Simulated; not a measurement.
Task: SbTeI in space group C2/m (No. 12; Sb on 4i, Te on 4i, I on 4i) is relaxed with r²SCAN+D4 in a plane-wave PAW code. What lattice parameters of the conventional cell result?

Result: a = 13.982 Å, b = 4.264 Å, c = 9.434 Å, β = 129.3°.

Task: Give the free coordinates with the occupied sites.

Result: In one choice of origin and axes:

| atom | site | symmetry | x | y | z |
|---|---|---|---|---|---|
| Sb | 4i | m | 0.1317 | 0.0000 | 0.7567 |
| Te | 4i | m | 0.1777 | 0.0000 | 0.0958 |
| I | 4i | m | 0.0795 | 0.5000 | 0.3638 |

Task: Is it a metal or does it have a gap at this level?

Result: A gap of 0.95 eV, indirect.

Measured, for comparison: gap (eV) 1.28 [optical gap; temperature not stated; phase assumed; as given in Zhao Ran, Xinjiang Wang, Yuwei Li et al., npj Computational Materials (2018), arXiv:1808.07618] against 0.95 (no spin–orbit coupling). The calculation is for a static lattice.

The workflow started from a Materials Project entry (that database holds measured and hypothetical structures alike); the Crystallography Open Database files this formula in space group No. 12, but the cells were not matched. Its standing as an ambient phase is unchecked. The r²SCAN+D4 relaxation kept the symmetry of its start; its stability against distortions is not shown here. Scalar-relativistic: spin–orbit coupling is off unless named, which matters more the heavier the elements.

Potentials: the later of the program's two PAW sets.
